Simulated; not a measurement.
## Data sheet: HfO2 (DFT)

HfO2:
```
HfO2
1.0
    5.09592     0.00000     0.00000
    0.00000     5.17687     0.00000
   -0.88059     0.00000     5.19685
Hf O
4 8
Direct
  0.27715   0.04294   0.20819
  0.72285   0.54294   0.29181
  0.72285   0.95706   0.79181
  0.27715   0.45706   0.70819
  0.07122   0.33730   0.34092
  0.92878   0.83730   0.15908
  0.92878   0.66270   0.65908
  0.07122   0.16270   0.84092
  0.44713   0.75818   0.48001
  0.55287   0.25818   0.01999
  0.55287   0.24182   0.51999
  0.44713   0.74182   0.98001
```

Space group P2_1/c (No. 14); conventional cell a = 5.0959 Å, b = 5.1769 Å, c = 5.2709 Å, α = γ = 90.00°, β = 99.62°.

Method: PBEsol in a plane-wave PAW code. Geometry: relaxed at this level of theory. Other levels are named where they apply.

Cell and energy:

```json
{
 "volume_per_atom": "11.42 Å³",
 "density": "10.20 g/cm³",
 "Formation energy from the elements (no fitted shifts)": "-3.52 eV/atom"
}
```

Electronic structure:

```json
{
  "band_gap": "3.97 eV (indirect)",
  "valence_band_maximum": "at Γ",
  "conduction_band_minimum": "at Y2 (k = 0.500, 0.000, 0.000 in fractions of the reciprocal vectors)",
  "smallest_direct_gap_on_the_standard_path": "4.06 eV",
  "electron_effective_mass": "0.97, 0.97, 3.4 mₑ (principal values)",
  "Electron effective mass with spin–orbit coupling": "0.98, 0.98, 3.5 mₑ (principal values)",
  "hole_effective_mass": "1.9 along y, 2.5 along z (mₑ)",
  "Hole effective mass with spin–orbit coupling": "1.9 along y, 2.6 along z (mₑ)",
  "HSE06 gap on the PBEsol cell": "5.67 eV",
  "Gap with spin–orbit coupling": "3.96 eV"
}
```

Mechanics:

```json
{
  "Elastic constants (relaxed ions, GPa)": "C11 = 326, C22 = 422, C33 = 270, C12 = 173, C13 = 95.1, C23 = 160, C44 = 94.0, C55 = 95.7, C66 = 141, C15 = 47.9, C25 = -8.4, C35 = 12.9, C46 = -9.9",
  "mechanical_stability": "stable (all eigenvalues of C positive)",
  "hill_bulk_and_shear_moduli": "197 and 101 GPa",
  "Young's modulus": "258 GPa",
  "Poisson's ratio": "0.28",
  "debye_temperature_from_the_elastic_constants": "463 K"
}
```

Dielectric response:

```json
{
 "Electronic dielectric constant ε∞ (DFPT)": "5.04 (xx), 5.06 (yy), 4.75 (zz)",
 "Born charges (a third of the trace)": "Hf +5.15, O -2.60 to -2.55 e"
}
```

Measured values beside these (the calculation is for a static lattice, so differences also hold thermal and zero-point effects unless the basis says static lattice):

```tsv
quantity	measured	PBEsol	basis and source
gap (eV)	5.70	3.97 (3.96 with spin–orbit coupling); HSE06 5.67	temperature not stated; as given in Kamal Choudhary, Qin Zhang, Andrew C.E. Reid et al., Scientific Data (2018), arXiv:1804.01032
```

The cell was relaxed with PBEsol under the symmetry of its start. No spin polarisation was allowed. The references are the lowest solids computed at this level, not always the standard phases (solids in place of the gases). Spin–orbit coupling is left out wherever it is not named.

Potentials: the later of the program's two PAW sets.
